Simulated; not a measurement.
**SiH₃+ (triplet): correlated methods under varied settings at a displaced geometry (v2)**

What do other methods and options give for SiH₃+ (triplet) at this geometry, and how long do they take?

Program: an electronic-structure code, Gaussian basis. Level of theory: the settings change from run to run. These are calculated values, not measurements.

15 further runs of the same task are left out: 2 for a known fault of the program, 3 that didn't finish, 10 set aside as unsound or not needed.

### Step 1. The system

The geometry is a PBE0/def2-TZVP stationary point (not a proven minimum) with its atoms shifted at random (size 0.100 Å).

4 atoms, charge 1, spin multiplicity 3.

Atoms are counted from 1 here; the program's logs count them from 0.

Bond lengths: Si1–H2 1.488 Å, Si1–H3 1.682 Å, H3–H4 0.798 Å. Angles: H2–Si1–H3 105.8°, Si1–H3–H4 80.3°.

### Step 2. CASSCF(8,5)/def2-SVP

in.yaml reads:

```yaml
crystal:
  periodic: [false, false, false]
  atoms:
    - {symbol: Si, position_ang: [0.008368, 0.070728, -0.079899]}
    - {symbol: H, position_ang: [-0.156506, -1.214045, -0.813037]}
    - {symbol: H, position_ang: [0.359435, -0.350734, 1.510569]}
    - {symbol: H, position_ang: [-0.436098, -0.406004, 1.528783]}
basis:
  gaussian: {orbitals: def2-SVP}
total_charge: 1
magnetization: {spin_polarized: false, initial_magnetization: 2}
correlation: {active_space: {window: {electrons: 8, orbitals: 5}}}
accuracy: high
```

Command:

```sh
$ dft run in.yaml --threads 1 --pin off --events-out ev --progress --plain --max-ram 2393MiB
```

The log of the run:

```text
Functional definition: HF
  name "HF"
  cite "Fock, Z. Phys. 61, 126 (1930) doi:10.1007/BF01340294"
  parent pbe
  exchange = exact_x
  correlation = 0
617 factors; integrals over basis functions are off by at most 3.6e-9 eV
mean field evaluation 1: about -7894.5882 eV, gradient 8.6e0 eV
mean field evaluation 2: about -7894.5919 eV, gradient 8.6e0 eV
mean field evaluation 4: about -7895.3968 eV, gradient 7.4e-1 eV
mean field evaluation 8: about -7895.4086 eV, gradient 1.8e-3 eV
mean field -7895.40861328 eV, -290.1509148379 hartree, gradient 1.3e-8 eV, S^2 2.000000; 0 other end points of the search recorded, 0 dependent functions left out
reference -7895.40861328 eV, -290.1509148379 hartree; 9, 7 occupied and 24, 26 virtual orbitals, 617 factors
state -7895.40979846 eV, -290.1509583923 hartree
Total energy: -7895.40979846 eV, -290.1509583923 hartree
```

It took 0.75 s on 1 thread of Arm Neoverse V2, shared host.

From the report: 25 determinants; active occupations 2.00, 2.00, 2.00, 1.00, 1.00.

### Step 3. CCSDT on UHF/6-31G*

Edit in.yaml of step 2 so:

```diff
@@ -8,6 +8,6 @@
 basis:
-  gaussian: {orbitals: def2-SVP}
+  gaussian: {orbitals: "6-31G*"}
 total_charge: 1
-magnetization: {spin_polarized: false, initial_magnetization: 2}
-correlation: {active_space: {window: {electrons: 8, orbitals: 5}}}
+magnetization: {spin_polarized: true, initial_magnetization: 2}
+correlation: {method: ccsdt, electrons: all}
 accuracy: high
```

The command is unchanged.

The log of the run (excerpt; [...] marks lines left out):

```text
Functional definition: HF
  name "HF"
  cite "Fock, Z. Phys. 61, 126 (1930) doi:10.1007/BF01340294"
  parent pbe
[...]
473 factors; integrals over basis functions are off by at most 3.2e-9 eV
[...]
mean field -7897.24004187 eV, -290.2182185971 hartree, gradient 1.5e-8 eV, S^2 2.004227; 0 other end points of the search recorded, 0 dependent functions left out
reference -7897.24004187 eV, -290.2182185971 hartree; 9, 7 occupied and 16, 18 virtual orbitals, 473 factors
second order -1.82188112 eV of doubles, -0.00000000 eV of singles
cycle   1  -2.19882409 eV  change   -3.8e-1 eV  update   5.4e-2
[...]
cycle  22  -2.45011354 eV  change  -1.7e-10 eV  update  9.6e-10
Total energy: -7899.69015541 eV, -290.3082586089 hartree
```

Wall time 9 s (1 thread of Arm Neoverse V2, shared host).

From the report: ⟨S²⟩ of the determinant 2.004 (pure triplet: 2.00); correlation -2.4501 eV; T1 0.012; largest double amplitude 0.04.

### Step 4. MP2 on ROHF/def2-SVPD

Edit in.yaml of step 3 so:

```diff
@@ -8,6 +8,7 @@
 basis:
-  gaussian: {orbitals: "6-31G*"}
+  gaussian: {orbitals: def2-SVPD}
 total_charge: 1
-magnetization: {spin_polarized: true, initial_magnetization: 2}
-correlation: {method: ccsdt, electrons: all}
-accuracy: high
+magnetization: {spin_polarized: false, initial_magnetization: 2}
+hamiltonian: {pseudopotentials: {relativity: scalar}}
+correlation: {method: mp2, electrons: outside_noble_gas}
+scf: {lower_state_search: off}
```

The command is unchanged.

The log of the run (excerpt; [...] marks lines left out):

```text
Functional definition: HF
  name "HF"
  cite "Fock, Z. Phys. 61, 126 (1930) doi:10.1007/BF01340294"
  parent pbe
[...]
469 factors; integrals over basis functions are off by at most 1.1e-3 eV
[...]
mean field -7910.31692163 eV, -290.6987850646 hartree, gradient 1.4e-6 eV, S^2 2.000000; 0 other end points of the search recorded, 0 dependent functions left out
5 core orbitals not correlated: weight in the atoms' cores, before any rotation towards them, 1.000 or more for the frozen orbitals, at most 0.000 for the correlated occupied ones
reference -7910.31692163 eV, -290.6987850646 hartree; 4, 2 occupied and 39, 41 virtual orbitals, 469 factors
second order -2.11655545 eV of doubles, -0.02939938 eV of singles
Total energy: -7912.46287646 eV, -290.7776474498 hartree
Relativity: scalar
Checks for a lower state left out: stability, starts, cluster_reference, orbital_swaps, neighbouring_geometries, increment
```

Run time: 0.15 s. Hardware: 1 thread of Arm Neoverse V2, shared host.

### Step 5. CCSD(T) on ROHF/def2-SVPD

Edit in.yaml of step 4 so:

```diff
@@ -12,3 +12,3 @@
 hamiltonian: {pseudopotentials: {relativity: scalar}}
-correlation: {method: mp2, electrons: outside_noble_gas}
-scf: {lower_state_search: off}
+correlation: {method: ccsd_t, electrons: outside_noble_gas}
+output: {forces: true}
```

Launched as before.

The log of the run (excerpt; [...] marks lines left out):

```text
Functional definition: HF
  name "HF"
  cite "Fock, Z. Phys. 61, 126 (1930) doi:10.1007/BF01340294"
  parent pbe
[...]
469 factors; integrals over basis functions are off by at most 1.1e-3 eV
[...]
mean field -7910.31692163 eV, -290.6987850646 hartree, gradient 1.4e-6 eV, S^2 2.000000; 0 other end points of the search recorded, 0 dependent functions left out
[...]
5 core orbitals not correlated: weight in the atoms' cores, before any rotation towards them, 1.000 or more for the frozen orbitals, at most 0.000 for the correlated occupied ones
reference -7910.31692163 eV, -290.6987850646 hartree; 4, 2 occupied and 39, 41 virtual orbitals, 469 factors
second order -2.11655545 eV of doubles, -0.02939938 eV of singles
cycle   1  -2.59260276 eV  change   -4.5e-1 eV  update   5.4e-2
[...]
cycle  11  -2.79495333 eV  change   -5.3e-7 eV  update   1.6e-6
perturbative correction -0.05926084 eV, -0.0021777955 hartree
[...]
Total energy: -7913.17113580 eV, -290.8036755005 hartree
Relativity: scalar
Atom 0 at     0.008368     0.070728    -0.079899 Å, force    -0.162630     0.186440    -0.403776 eV/Å
Atom 1 at    -0.156506    -1.214045    -0.813037 Å, force     0.061131    -0.067871    -0.042514 eV/Å
Atom 2 at     0.359435    -0.350734     1.510569 Å, force     1.231941    -0.154270     0.361236 eV/Å
Atom 3 at    -0.436098    -0.406004     1.528783 Å, force    -1.130441     0.035701     0.085054 eV/Å
Dipole moment:    -0.002288    -0.048793     0.251587 e Å
```

Wall time 2 s (1 thread of Arm Neoverse V2, shared host).

From the report: correlation -2.8542 eV; T1 0.026; largest double amplitude 0.03.

### Step 6. CISDT/STO-3G

Edit in.yaml of step 5 so:

```diff
@@ -8,7 +8,7 @@
 basis:
-  gaussian: {orbitals: def2-SVPD}
+  gaussian: {orbitals: STO-3G, fitting: {mean_field: def2-universal-jkfit}}
 total_charge: 1
 magnetization: {spin_polarized: false, initial_magnetization: 2}
-hamiltonian: {pseudopotentials: {relativity: scalar}}
-correlation: {method: ccsd_t, electrons: outside_noble_gas}
+correlation: {active_space: {ras: {orbitals: [2, 2, 3], electrons: 6, max_holes: 3, max_particles: 3}, fixed_orbitals: true}}
+scf: {lower_state_search: light}
 output: {forces: true}
```

Same command.

The log of the run (excerpt; [...] marks lines left out):

```text
Functional definition: HF
  name "HF"
  cite "Fock, Z. Phys. 61, 126 (1930) doi:10.1007/BF01340294"
  parent pbe
[...]
182 factors; integrals over basis functions are off by at most 7.5e-3 eV
[...]
mean field -7808.02824639 eV, -286.9397455832 hartree, gradient 2.9e-6 eV, S^2 2.000000; 0 other end points of the search recorded, 0 dependent functions left out
reference -7808.02824639 eV, -286.9397455832 hartree; 9, 7 occupied and 3, 5 virtual orbitals, 182 factors
state -7809.32531781 eV, -286.9874120788 hartree
[...]
Total energy: -7809.32531781 eV, -286.9874120788 hartree
Atom 0 at     0.008368     0.070728    -0.079899 Å, force    -0.140795     0.473847    -2.251501 eV/Å
Atom 1 at    -0.156506    -1.214045    -0.813037 Å, force     0.102858     0.193234     0.242249 eV/Å
Atom 2 at     0.359435    -0.350734     1.510569 Å, force     1.149648    -0.441628     1.128381 eV/Å
Atom 3 at    -0.436098    -0.406004     1.528783 Å, force    -1.111711    -0.225453     0.880872 eV/Å
Dipole moment:     0.000866     0.038189     0.239599 e Å
```

It took 0.12 s on 1 thread of Arm Neoverse V2, shared host.

From the report: 975 determinants.

### Step 7. CCSDT(Q)/B/def2-SVPD

in.yaml reads:

```yaml
crystal:
  periodic: [false, false, false]
  atoms:
    - {symbol: Si, position_ang: [0.008368, 0.070728, -0.079899]}
    - {symbol: H, position_ang: [-0.156506, -1.214045, -0.813037]}
    - {symbol: H, position_ang: [0.359435, -0.350734, 1.510569]}
    - {symbol: H, position_ang: [-0.436098, -0.406004, 1.528783]}
basis:
  gaussian: {orbitals: def2-SVPD}
total_charge: 1
magnetization: {spin_polarized: true, initial_magnetization: 2}
hamiltonian: {xc: {name: r2SCAN}, pseudopotentials: {relativity: scalar}}
correlation: {method: ccsdt_q_b, electrons: outside_noble_gas, diis_vectors: 2}
```

Same command.

The log of the run:

```text
Functional definition: r2SCAN
  name "r2SCAN"
  cite "Furness, Kaplan, Ning, Perdew & Sun, J. Phys. Chem. Lett. 11, 8208 (2020) doi:10.1021/acs.jpclett.0c02405"
  cite "Furness, Kaplan, Ning, Perdew & Sun, J. Phys. Chem. Lett. 11, 9248 (2020) doi:10.1021/acs.jpclett.0c03077"
  parent r2scan
  parameter k0 = 0.174
  parameter k1 = 0.065
  parameter a1 = 4.9479
  exchange = r2scan_x(k0 = k0, k1 = k1, a1 = a1)
  correlation = r2scan_c
745 factors; integrals over basis functions are off by at most 2.0e-7 eV
mean field evaluation 1: about -7924.3360 eV, gradient 9.4e0 eV
mean field evaluation 2: about -7924.3342 eV, gradient 9.4e0 eV
mean field evaluation 4: about -7925.1884 eV, gradient 1.3e0 eV
mean field evaluation 8: about -7925.2037 eV, gradient 2.0e-2 eV
mean field evaluation 16: about -7925.2037 eV, gradient 6.5e-6 eV
mean field -7925.20374195 eV, -291.2458656207 hartree, gradient 6.7e-6 eV, S^2 2.004104; 0 other end points of the search recorded, 0 dependent functions left out
5 core orbitals not correlated: weight in the atoms' cores, before any rotation towards them, 1.000 or more for the frozen orbitals, at most 0.000 for the correlated occupied ones
reference -7910.17532723 eV, -290.6935815664 hartree; 4, 2 occupied and 39, 41 virtual orbitals, 745 factors
second order -2.23134686 eV of doubles, -0.09993655 eV of singles
cycle   1  -2.74679263 eV  change   -4.2e-1 eV  update   5.1e-2
cycle   2  -2.96651891 eV  change   -2.2e-1 eV  update   2.1e-2
cycle   3  -2.97670826 eV  change   -1.0e-2 eV  update   7.0e-3
cycle   4  -2.98577640 eV  change   -9.1e-3 eV  update   3.8e-3
cycle   5  -2.98574731 eV  change    2.9e-5 eV  update   1.8e-3
cycle   6  -2.98425228 eV  change    1.5e-3 eV  update   9.1e-4
cycle   7  -2.98302366 eV  change    1.2e-3 eV  update   4.7e-4
cycle   8  -2.98302905 eV  change   -5.4e-6 eV  update   1.7e-4
cycle   9  -2.98297452 eV  change    5.5e-5 eV  update   9.2e-5
cycle  10  -2.98296343 eV  change    1.1e-5 eV  update   4.9e-5
cycle  11  -2.98295364 eV  change    9.8e-6 eV  update   2.6e-5
cycle  12  -2.98294670 eV  change    6.9e-6 eV  update   1.7e-5
cycle  13  -2.98294116 eV  change    5.5e-6 eV  update   7.4e-6
cycle  14  -2.98293989 eV  change    1.3e-6 eV  update   4.3e-6
cycle  15  -2.98293869 eV  change    1.2e-6 eV  update   2.8e-6
cycle  16  -2.98293896 eV  change   -2.7e-7 eV  update   1.4e-6
cycle  17  -2.98293929 eV  change   -3.3e-7 eV  update   8.7e-7
cycle  18  -2.98293964 eV  change   -3.5e-7 eV  update   5.0e-7
perturbative correction -0.00132628 eV, -0.0000487401 hartree
Total energy: -7913.15959315 eV, -290.8032513162 hartree
Relativity: scalar
```

Run time: 17 s. Hardware: 1 thread of Arm Neoverse V2, shared host.

From the report: ⟨S²⟩ of the determinant 2.004 (pure triplet: 2.00); correlation -2.9843 eV; T1 0.015; largest double amplitude 0.04. The orbitals are Kohn-Sham ones, so correlation energy and T1 don't compare with those on Hartree-Fock orbitals.

### Step 8. MP2 on UHF/6-31G*

in.yaml reads:

```yaml
crystal:
  periodic: [false, false, false]
  atoms:
    - {symbol: Si, position_ang: [0.008368, 0.070728, -0.079899]}
    - {symbol: H, position_ang: [-0.156506, -1.214045, -0.813037]}
    - {symbol: H, position_ang: [0.359435, -0.350734, 1.510569]}
    - {symbol: H, position_ang: [-0.436098, -0.406004, 1.528783]}
basis:
  gaussian: {orbitals: "6-31G*", point_charges: [{charge: 1.00, position_ang: [4.637, 0.475, -0.583]}]}
total_charge: 1
magnetization: {spin_polarized: true, initial_magnetization: 2}
correlation: {method: mp2, electrons: outside_noble_gas}
accuracy: high
```

Same command.

The log of the run:

```text
Functional definition: HF
  name "HF"
  cite "Fock, Z. Phys. 61, 126 (1930) doi:10.1007/BF01340294"
  parent pbe
  exchange = exact_x
  correlation = 0
473 factors; integrals over basis functions are off by at most 3.2e-9 eV
mean field evaluation 1: about -7893.5729 eV, gradient 7.3e0 eV
mean field evaluation 2: about -7893.5776 eV, gradient 7.3e0 eV
mean field evaluation 4: about -7894.3175 eV, gradient 8.1e-1 eV
mean field evaluation 8: about -7894.3404 eV, gradient 2.5e-3 eV
mean field -7894.34043703 eV, -290.1116600846 hartree, gradient 1.3e-8 eV, S^2 2.004412; 0 other end points of the search recorded, 0 dependent functions left out
5 core orbitals not correlated: weight in the atoms' cores, before any rotation towards them, 1.000 or more for the frozen orbitals, at most 0.000 for the correlated occupied ones
reference -7894.34043703 eV, -290.1116600846 hartree; 4, 2 occupied and 16, 18 virtual orbitals, 473 factors
second order -1.57220947 eV of doubles, -0.00000000 eV of singles
Total energy: -7895.91264650 eV, -290.1694377169 hartree
```

Run time: 0.15 s. Hardware: 1 thread of Arm Neoverse V2, shared host.

From the report: ⟨S²⟩ of the determinant 2.004 (pure triplet: 2.00).

### Step 9. CCSD on UHF/cc-pVDZ

in.yaml reads:

```yaml
crystal:
  periodic: [false, false, false]
  atoms:
    - {symbol: Si, position_ang: [0.008368, 0.070728, -0.079899]}
    - {symbol: H, position_ang: [-0.156506, -1.214045, -0.813037]}
    - {symbol: H, position_ang: [0.359435, -0.350734, 1.510569]}
    - {symbol: H, position_ang: [-0.436098, -0.406004, 1.528783]}
basis:
  gaussian: {orbitals: cc-pVDZ, point_charges: [{charge: 1.00, position_ang: [4.024, 0.972, 0.762]}]}
total_charge: 1
magnetization: {spin_polarized: true, initial_magnetization: 2}
correlation: {method: ccsd, electrons: outside_noble_gas}
output: {forces: true}
```

Same command.

The log of the run (excerpt; [...] marks lines left out):

```text
Functional definition: HF
  name "HF"
  cite "Fock, Z. Phys. 61, 126 (1930) doi:10.1007/BF01340294"
  parent pbe
[...]
314 factors; integrals over basis functions are off by at most 1.2e-3 eV
[...]
mean field -7894.76558239 eV, -290.1272838887 hartree, gradient 4.7e-6 eV, S^2 2.005872; 0 other end points of the search recorded, 0 dependent functions left out
5 core orbitals not correlated: weight in the atoms' cores, before any rotation towards them, 1.000 or more for the frozen orbitals, at most 0.000 for the correlated occupied ones
reference -7894.76558239 eV, -290.1272838887 hartree; 4, 2 occupied and 24, 26 virtual orbitals, 314 factors
second order -2.03379700 eV of doubles, -0.00000000 eV of singles
cycle   1  -2.47630640 eV  change   -4.4e-1 eV  update   5.3e-2
[...]
cycle  11  -2.67436877 eV  change   -8.8e-7 eV  update   1.9e-6
[...]
Total energy: -7897.43995116 eV, -290.2255651281 hartree
Atom 0 at     0.008368     0.070728    -0.079899 Å, force    -0.616294     0.271341    -0.636873 eV/Å
Atom 1 at    -0.156506    -1.214045    -0.813037 Å, force     0.088037    -0.203809    -0.162130 eV/Å
Atom 2 at     0.359435    -0.350734     1.510569 Å, force     1.031413    -0.234290     0.465985 eV/Å
Atom 3 at    -0.436098    -0.406004     1.528783 Å, force    -1.146276     0.009576     0.281220 eV/Å
Dipole moment:    -0.148162    -0.109552     0.239996 e Å
```

Run time: 0.63 s. Hardware: 1 thread of Arm Neoverse V2, shared host.

From the report: ⟨S²⟩ of the determinant 2.006 (pure triplet: 2.00); correlation -2.6744 eV; T1 0.019; largest double amplitude 0.04.

### Step 10. BCCD on UHF/6-31++G**

in.yaml reads:

```yaml
crystal:
  periodic: [false, false, false]
  atoms:
    - {symbol: Si, position_ang: [0.008368, 0.070728, -0.079899]}
    - {symbol: H, position_ang: [-0.156506, -1.214045, -0.813037]}
    - {symbol: H, position_ang: [0.359435, -0.350734, 1.510569]}
    - {symbol: H, position_ang: [-0.436098, -0.406004, 1.528783]}
basis:
  gaussian: {orbitals: "6-31++G**", fitting: {mean_field: def2-universal-jkfit}}
total_charge: 1
magnetization: {spin_polarized: true, initial_magnetization: 2}
correlation: {method: bccd, electrons: outside_noble_gas}
accuracy: high
```

Launched as before.

The log of the run (excerpt; [...] marks lines left out):

```text
Functional definition: HF
  name "HF"
  cite "Fock, Z. Phys. 61, 126 (1930) doi:10.1007/BF01340294"
  parent pbe
[...]
182 factors; integrals over basis functions are off by at most 3.5e-1 eV
[...]
mean field -7897.57759089 eV, -290.2306232948 hartree, gradient 1.4e-8 eV, S^2 2.004398; 0 other end points of the search recorded, 0 dependent functions left out
5 core orbitals not correlated: weight in the atoms' cores, before any rotation towards them, 1.000 or more for the frozen orbitals, at most 0.000 for the correlated occupied ones
reference -7897.57759089 eV, -290.2306232948 hartree; 4, 2 occupied and 32, 34 virtual orbitals, 182 factors
second order -1.97130804 eV of doubles, -0.00000000 eV of singles
cycle   1  -2.37642372 eV  change   -4.1e-1 eV  update   4.9e-2
[...]
cycle  22  -2.54824670 eV  change  -1.6e-10 eV  update  6.3e-10
Total energy: -7900.12583759 eV, -290.3242696337 hartree
```

Run time: 0.48 s. Hardware: 1 thread of Arm Neoverse V2, shared host.

From the report: ⟨S²⟩ of the determinant 2.004 (pure triplet: 2.00); correlation -2.5482 eV; largest double amplitude 0.03.

### Step 11. All runs side by side

```csv
level,correlated,functions,energy (eV),time
"CASSCF(8,5)/def2-SVP",,33,-7895.4098,0.75 s
CCSDT on UHF/6-31G*,all,25,-7899.6902,9 s
MP2 on ROHF/def2-SVPD (relativity set),outside noble gas,48,-7912.4629,0.15 s
CCSD(T) on ROHF/def2-SVPD (relativity set),outside noble gas,48,-7913.1711,2 s
CISDT/STO-3G,outside noble gas,12,-7809.3253,0.12 s
"CCSDT(Q)/B/def2-SVPD (on r2SCAN orbitals, relativity set)",outside noble gas,48,-7913.1596,17 s
MP2 on UHF/6-31G* (beside a point charge),outside noble gas,25,-7895.9126,0.15 s
CCSD on UHF/cc-pVDZ (beside a point charge),outside noble gas,33,-7897.4400,0.63 s
BCCD on UHF/6-31++G**,outside noble gas,41,-7900.1258,0.48 s
```

### Step 12. Results

| quantity | value |
| --- | --- |
| runs | 9 |
| quickest | CISDT/STO-3G, 0.12 s |
| slowest | CCSDT(Q)/B/def2-SVPD (on r2SCAN orbitals, relativity set), 17 s |

**Reading.** Total energies in different bases, with other cores or another treatment of relativity can't be set against each other. CCSDT(Q)/B/def2-SVPD (on r2SCAN orbitals, relativity set) took 138 times as long as CISDT/STO-3G; the jobs differ in more than the method.
